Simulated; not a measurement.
Cubic perovskite KTaO₃, treated with PBE0 (PAW).

Numerical settings: plane-wave cutoff 520 eV, 6×6×6 k mesh, scalar-relativistic PAW data made under PBE.

Computed at the level's own relaxed cell.

Elastic tensor (GPa, Voigt notation, ions relaxed):

```
  467.2    85.4    85.4     0.0     0.0     0.0
   85.4   467.2    85.4     0.0     0.0     0.0
   85.4    85.4   467.2     0.0     0.0     0.0
    0.0     0.0     0.0   109.6     0.0     0.0
    0.0     0.0     0.0     0.0   109.6     0.0
    0.0     0.0     0.0     0.0     0.0   109.6
```

Worked from these constants: the tetragonal shear constant is C′ = (C11 − C12)/2 = 190.9 GPa against C44 = 109.6 GPa, so the C44 shear is the softer. The Zener ratio C44/C′ is 0.57 (1 for an isotropic solid), and the Cauchy pressure C12 − C44 is -24.2 GPa. With C11 + 2C12 = 638.0 GPa all three Born conditions hold; they don't test modes at the zone boundary.

Measured, for comparison: elastic constant C11 431 GPa, elastic constant C12 103 GPa, elastic constant C44 109 GPa (temperature not stated, no zero-point or thermal correction; as tabulated in arXiv:2111.11352). Computed less measured: elastic constant C11 +8 %, elastic constant C12 -17 %, elastic constant C44 within 1 %. A static lattice is as a rule a little smaller and stiffer than an uncorrected measurement, which can account for part of the excess in the elastic constant C11.

Note: the relaxation could not lower the start's symmetry, so the cell can be a saddle point above a distorted one.

Spin–orbit coupling is not included.
